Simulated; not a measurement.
# SiN (doublet): PBE0, B3LYP, r2SCANh over a scan of the distance Si1–N2, 6-31G, part 3 of 3

Gaussian basis; 6-31G, all electrons in the functionals. The steps go on from the part before.

**28. r2SCANh, 1.889 Å**

in.yaml reads:

```yaml
crystal:
  periodic: [false, false, false]
  atoms:
    - {symbol: Si, position_ang: [0.000000, 0.000000, 0.000000]}
    - {symbol: N, position_ang: [0.000000, 0.000000, 1.889000]}
basis:
  gaussian: {orbitals: 6-31G}
magnetization: {spin_polarized: true, initial_magnetization: 1}
hamiltonian: {xc: {name: r2SCANh}}
```

On the command line:

```sh
> dft run in.yaml --threads 1 --pin off --events-out ev --progress --plain --max-ram 2393MiB
```

The program printed, shortened:

```text
Functional definition: r2SCANh
  name "r2SCANh"
  cite "Bursch, Neugebauer, Ehlert & Grimme, J. Chem. Phys. 156, 134105 (2022) doi:10.1063/5.0086040"
  cite "Furness, Kaplan, Ning, Perdew & Sun, J. Phys. Chem. Lett. 11, 8208 (2020) doi:10.1021/acs.jpclett.0c02405"
  cite "Furness, Kaplan, Ning, Perdew & Sun, J. Phys. Chem. Lett. 11, 9248 (2020) doi:10.1021/acs.jpclett.0c03077"
  parent r2scan
[...]
272 factors; integrals over basis functions are off by at most 1.2e-4 eV
[...]
mean field -9360.07355764 eV, -343.9763587574 hartree, gradient 9.3e-7 eV, S^2 0.956420; 12 other end points of the search recorded, 0 dependent functions left out
reference -9360.07356524 eV, -343.9763590369 hartree; 11, 10 occupied and 11, 12 virtual orbitals, 272 factors
Total energy: -9360.07356524 eV, -343.9763590369 hartree
```

Run time: 6.5 s. Hardware: 1 thread of Arm Neoverse V2, shared host.

From the report: ⟨S²⟩ of the determinant 0.956 (pure doublet: 0.75).

From 1.564 Å: +0.434 eV.

**29. r2SCANh, 2.174 Å**

Changes to in.yaml since step 28:

```diff
@@ -4,3 +4,3 @@
     - {symbol: Si, position_ang: [0.000000, 0.000000, 0.000000]}
-    - {symbol: N, position_ang: [0.000000, 0.000000, 1.889000]}
+    - {symbol: N, position_ang: [0.000000, 0.000000, 2.174000]}
 basis:
```

Same command.

The program printed, shortened:

```text
Functional definition: r2SCANh
  name "r2SCANh"
  cite "Bursch, Neugebauer, Ehlert & Grimme, J. Chem. Phys. 156, 134105 (2022) doi:10.1063/5.0086040"
  cite "Furness, Kaplan, Ning, Perdew & Sun, J. Phys. Chem. Lett. 11, 8208 (2020) doi:10.1021/acs.jpclett.0c02405"
  cite "Furness, Kaplan, Ning, Perdew & Sun, J. Phys. Chem. Lett. 11, 9248 (2020) doi:10.1021/acs.jpclett.0c03077"
  parent r2scan
[...]
272 factors; integrals over basis functions are off by at most 1.6e-4 eV
[...]
mean field -9359.18460446 eV, -343.9436903307 hartree, gradient 1.1e-5 eV, S^2 1.481674; 9 other end points of the search recorded, 0 dependent functions left out
reference -9359.18461217 eV, -343.9436906141 hartree; 11, 10 occupied and 11, 12 virtual orbitals, 272 factors
Total energy: -9359.18461217 eV, -343.9436906141 hartree
```

Wall time 3.6 s (1 thread of Arm Neoverse V2, shared host).

From the report: ⟨S²⟩ of the determinant 1.482 (pure doublet: 0.75). The determinant is far from a pure spin state, so its energy mixes those of several spin states (harmless only where they are near-degenerate, as at dissociation).

From 1.564 Å: +1.323 eV.

**30. r2SCANh, 2.443 Å**

Changes to in.yaml since step 29:

```diff
@@ -4,3 +4,3 @@
     - {symbol: Si, position_ang: [0.000000, 0.000000, 0.000000]}
-    - {symbol: N, position_ang: [0.000000, 0.000000, 2.174000]}
+    - {symbol: N, position_ang: [0.000000, 0.000000, 2.443000]}
 basis:
```

The command is unchanged.

The program printed, shortened:

```text
Functional definition: r2SCANh
  name "r2SCANh"
  cite "Bursch, Neugebauer, Ehlert & Grimme, J. Chem. Phys. 156, 134105 (2022) doi:10.1063/5.0086040"
  cite "Furness, Kaplan, Ning, Perdew & Sun, J. Phys. Chem. Lett. 11, 8208 (2020) doi:10.1021/acs.jpclett.0c02405"
  cite "Furness, Kaplan, Ning, Perdew & Sun, J. Phys. Chem. Lett. 11, 9248 (2020) doi:10.1021/acs.jpclett.0c03077"
  parent r2scan
[...]
272 factors; integrals over basis functions are off by at most 1.7e-4 eV
[...]
mean field -9358.48316705 eV, -343.9179129815 hartree, gradient 4.0e-6 eV, S^2 1.859531; 9 other end points of the search recorded, 0 dependent functions left out
reference -9358.48317498 eV, -343.9179132727 hartree; 11, 10 occupied and 11, 12 virtual orbitals, 272 factors
Total energy: -9358.48317498 eV, -343.9179132727 hartree
```

Run time: 3.7 s. Hardware: 1 thread of Arm Neoverse V2, shared host.

From the report: ⟨S²⟩ of the determinant 1.860 (pure doublet: 0.75). The determinant is far from a pure spin state, so its energy mixes those of several spin states (harmless only where they are near-degenerate, as at dissociation).

From 1.564 Å: +2.024 eV.

**31. r2SCANh, 2.842 Å**

Changes to in.yaml since step 30:

```diff
@@ -4,3 +4,3 @@
     - {symbol: Si, position_ang: [0.000000, 0.000000, 0.000000]}
-    - {symbol: N, position_ang: [0.000000, 0.000000, 2.443000]}
+    - {symbol: N, position_ang: [0.000000, 0.000000, 2.842000]}
 basis:
```

Launched as before.

The program printed, shortened:

```text
Functional definition: r2SCANh
  name "r2SCANh"
  cite "Bursch, Neugebauer, Ehlert & Grimme, J. Chem. Phys. 156, 134105 (2022) doi:10.1063/5.0086040"
  cite "Furness, Kaplan, Ning, Perdew & Sun, J. Phys. Chem. Lett. 11, 8208 (2020) doi:10.1021/acs.jpclett.0c02405"
  cite "Furness, Kaplan, Ning, Perdew & Sun, J. Phys. Chem. Lett. 11, 9248 (2020) doi:10.1021/acs.jpclett.0c03077"
  parent r2scan
[...]
272 factors; integrals over basis functions are off by at most 2.0e-4 eV
[...]
mean field -9357.89811615 eV, -343.8964127572 hartree, gradient 4.3e-6 eV, S^2 2.325863; 7 other end points of the search recorded, 0 dependent functions left out
reference -9357.89812423 eV, -343.8964130544 hartree; 11, 10 occupied and 11, 12 virtual orbitals, 272 factors
Total energy: -9357.89812423 eV, -343.8964130544 hartree
```

Run time: 2.9 s. Hardware: 1 thread of Arm Neoverse V2, shared host.

From the report: ⟨S²⟩ of the determinant 2.326 (pure doublet: 0.75). The determinant is far from a pure spin state, so its energy mixes those of several spin states (harmless only where they are near-degenerate, as at dissociation).

From 1.564 Å: +2.609 eV.

**32. r2SCANh, 3.370 Å**

Changes to in.yaml since step 31:

```diff
@@ -4,3 +4,3 @@
     - {symbol: Si, position_ang: [0.000000, 0.000000, 0.000000]}
-    - {symbol: N, position_ang: [0.000000, 0.000000, 2.842000]}
+    - {symbol: N, position_ang: [0.000000, 0.000000, 3.370000]}
 basis:
```

Same command.

The program printed, shortened:

```text
Functional definition: r2SCANh
  name "r2SCANh"
  cite "Bursch, Neugebauer, Ehlert & Grimme, J. Chem. Phys. 156, 134105 (2022) doi:10.1063/5.0086040"
  cite "Furness, Kaplan, Ning, Perdew & Sun, J. Phys. Chem. Lett. 11, 8208 (2020) doi:10.1021/acs.jpclett.0c02405"
  cite "Furness, Kaplan, Ning, Perdew & Sun, J. Phys. Chem. Lett. 11, 9248 (2020) doi:10.1021/acs.jpclett.0c03077"
  parent r2scan
[...]
272 factors; integrals over basis functions are off by at most 1.7e-4 eV
[...]
mean field -9357.59887261 eV, -343.8854157600 hartree, gradient 8.2e-6 eV, S^2 2.613209; 7 other end points of the search recorded, 0 dependent functions left out
reference -9357.59888073 eV, -343.8854160584 hartree; 11, 10 occupied and 11, 12 virtual orbitals, 272 factors
Total energy: -9357.59888073 eV, -343.8854160584 hartree
```

Run time: 3.2 s. Hardware: 1 thread of Arm Neoverse V2, shared host.

From the report: ⟨S²⟩ of the determinant 2.613 (pure doublet: 0.75). The determinant is far from a pure spin state, so its energy mixes those of several spin states (harmless only where they are near-degenerate, as at dissociation).

From 1.564 Å: +2.909 eV.

**33. r2SCANh, 4.295 Å**

Changes to in.yaml since step 32:

```diff
@@ -4,3 +4,3 @@
     - {symbol: Si, position_ang: [0.000000, 0.000000, 0.000000]}
-    - {symbol: N, position_ang: [0.000000, 0.000000, 3.370000]}
+    - {symbol: N, position_ang: [0.000000, 0.000000, 4.295000]}
 basis:
```

The command is unchanged.

The program printed, shortened:

```text
Functional definition: r2SCANh
  name "r2SCANh"
  cite "Bursch, Neugebauer, Ehlert & Grimme, J. Chem. Phys. 156, 134105 (2022) doi:10.1063/5.0086040"
  cite "Furness, Kaplan, Ning, Perdew & Sun, J. Phys. Chem. Lett. 11, 8208 (2020) doi:10.1021/acs.jpclett.0c02405"
  cite "Furness, Kaplan, Ning, Perdew & Sun, J. Phys. Chem. Lett. 11, 9248 (2020) doi:10.1021/acs.jpclett.0c03077"
  parent r2scan
[...]
272 factors; integrals over basis functions are off by at most 3.2e-4 eV
[...]
mean field -9357.45728084 eV, -343.8802123585 hartree, gradient 3.2e-6 eV, S^2 2.736583; 5 other end points of the search recorded, 0 dependent functions left out
reference -9357.45728940 eV, -343.8802126730 hartree; 11, 10 occupied and 11, 12 virtual orbitals, 272 factors
Total energy: -9357.45728940 eV, -343.8802126730 hartree
```

Wall time 3.4 s (1 thread of Arm Neoverse V2, shared host).

From the report: ⟨S²⟩ of the determinant 2.737 (pure doublet: 0.75). The determinant is far from a pure spin state, so its energy mixes those of several spin states (harmless only where they are near-degenerate, as at dissociation).

From 1.564 Å: +3.050 eV.

**34. r2SCANh, 5.367 Å**

Changes to in.yaml since step 33:

```diff
@@ -4,3 +4,3 @@
     - {symbol: Si, position_ang: [0.000000, 0.000000, 0.000000]}
-    - {symbol: N, position_ang: [0.000000, 0.000000, 4.295000]}
+    - {symbol: N, position_ang: [0.000000, 0.000000, 5.367000]}
 basis:
```

Launched as before.

The program printed, shortened:

```text
Functional definition: r2SCANh
  name "r2SCANh"
  cite "Bursch, Neugebauer, Ehlert & Grimme, J. Chem. Phys. 156, 134105 (2022) doi:10.1063/5.0086040"
  cite "Furness, Kaplan, Ning, Perdew & Sun, J. Phys. Chem. Lett. 11, 8208 (2020) doi:10.1021/acs.jpclett.0c02405"
  cite "Furness, Kaplan, Ning, Perdew & Sun, J. Phys. Chem. Lett. 11, 9248 (2020) doi:10.1021/acs.jpclett.0c03077"
  parent r2scan
[...]
272 factors; integrals over basis functions are off by at most 1.4e-4 eV
[...]
mean field -9357.43310158 eV, -343.8793237869 hartree, gradient 4.4e-6 eV, S^2 2.752408; 5 other end points of the search recorded, 0 dependent functions left out
reference -9357.43311077 eV, -343.8793241248 hartree; 11, 10 occupied and 11, 12 virtual orbitals, 272 factors
Total energy: -9357.43311077 eV, -343.8793241248 hartree
```

Run time: 4 s. Hardware: 1 thread of Arm Neoverse V2, shared host.

From the report: ⟨S²⟩ of the determinant 2.752 (pure doublet: 0.75). The determinant is far from a pure spin state, so its energy mixes those of several spin states (harmless only where they are near-degenerate, as at dissociation).

From 1.564 Å: +3.074 eV.

**35. The comparison**

The yardstick is full CI for this spin, exact in this basis with these frozen cores. It comes from earlier runs at the same points. Energies in eV, counted from 1.564 Å; blanks weren't run or aren't comparable.

| level | 1.222 Å | 1.375 Å | 1.564 Å | 1.712 Å | 1.889 Å | 2.174 Å | 2.443 Å | 2.842 Å | 3.370 Å | 4.295 Å | 5.367 Å |
| --- | --- | --- | --- | --- | --- | --- | --- | --- | --- | --- | --- |
| FCI | 7.554 | 2.217 | 0.000 | -0.185 | 0.318 | 1.178 | 1.898 |  | 2.720 | 2.796 | 2.810 |
| PBE0 | 7.018 | 1.933 | 0.000 | 0.015 | 0.359 | 1.251 | 1.984 | 2.606 | 2.923 | 3.067 | 3.093 |
| B3LYP | 7.036 | 1.949 | 0.000 | -0.003 | 0.349 | 1.302 | 2.074 | 2.768 | 3.145 | 3.333 | 3.369 |
| r2SCANh | 7.025 | 1.931 | 0.000 | 0.019 | 0.434 | 1.323 | 2.024 | 2.609 | 2.909 | 3.050 | 3.074 |

Largest miss and mean time a point (FCI took 77 s a point; shared hosts):

| level | largest miss (eV) | where | time a point |
| --- | --- | --- | --- |
| PBE0 | -0.536 | 1.222 Å | 0.98 s |
| B3LYP | +0.558 | 5.367 Å | 1.2 s |
| r2SCANh | -0.529 | 1.222 Å | 3 s |

**36. Outcome**

The summary covers parts 1 to 3.

| quantity | value |
| --- | --- |
| span of the FCI curve (points where it is known) | 7.739 eV |
| largest miss, PBE0 | -0.536 eV (1.222 Å) |
| largest miss, B3LYP | +0.558 eV (5.367 Å) |
| largest miss, r2SCANh | -0.529 eV (1.222 Å) |

What this shows: Misses are known at 9 of 10 points at best, and only functionals with that many are ranked. Of the functionals, r2SCANh keep the smallest largest miss at the points compared (at most 0.529 eV) and B3LYP strays most (0.558 eV, at 5.367 Å). PBE0, B3LYP, r2SCANh clearly break the spin symmetry at some points (⟨S²⟩ up to 2.00 above the pure value), so energy there is bought with a mixed spin. Functionals and the yardstick converge differently with the basis, so part of each miss in 6-31G is the basis.
